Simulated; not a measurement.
Results of PBEsol (PAW) for chalcopyrite CdSnP₂.

Run with plane-wave cutoff 520 eV, 8×8×8 k mesh, Fermi–Dirac smearing 0.01 eV, scalar-relativistic PAW data made under PBE.

Shape and atoms are relaxed at each volume.

The direct gap at Γ against volume; x = 100 ln(V/25.055 Å³). One gap is withheld.

| V (Å³/atom) | x | gap (eV) |
|---|---|---|
| 24.052 | -4.09 | ? |
| 24.554 | -2.02 | 0.445 |
| 25.055 | 0.00 | 0.355 |
| 25.556 | 1.98 | 0.268 |
| 26.057 | 3.92 | 0.183 |

**Question.** Fit a straight line to the rows shown, give the volume deformation potential and predict the withheld gap.

**Answer.** Means of the 4 rows: x̄ = 0.970, ȳ = 0.3128 eV. Σ(x − x̄)(y − ȳ) = -0.8644 and Σ(x − x̄)² = 19.604, so the slope is -0.0441 eV per unit of x, and dE_g/d ln V = -4.4 eV. At x = -4.09: 0.3128 + (-0.0441) × (-4.09 − (0.970)) = 0.536 eV. The run gives 0.537 eV, 0.001 eV above the line.

Measured, for comparison: band gap 1.17 eV (temperature not stated, no zero-point or thermal correction, direct or pseudo-direct at Γ; as tabulated in Ghosh et al. (2024), arXiv:2401.16805).

Spin–orbit coupling is not included.

Note: the relaxation could not lower the start's symmetry, so the cell can be a saddle point above a distorted one; the bulk modulus comes from volumes at which shape and atoms were relaxed.

The program is a code for electronic structure.
